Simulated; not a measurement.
According to r²SCAN+D4 (plane waves, PAW), V in the bcc (W type) structure (Im-3m) relaxes to a = 2.978 Å.

Electronic character: metallic (no gap). The magnetic state found is non-magnetic (starting moments vanished).

Measured, for comparison: a (Å) 3.021 [static lattice; 0 K; as given in Daniel Mejia-Rodriguez, S. B. Trickey, Physical review. B. (2018), arXiv:1807.09216] against 2.978. The calculation is for a static lattice.

Symmetry was held in the r²SCAN+D4 relaxation. The workflow began spin-polarised and lost its moments. The pairwise dispersion correction was not fitted to metals.

Potentials: the earlier of the program's two PAW sets. The files were generated under PBE; for other functionals the program regenerates the frozen cores, and for LDA and PBEsol the local potential too.
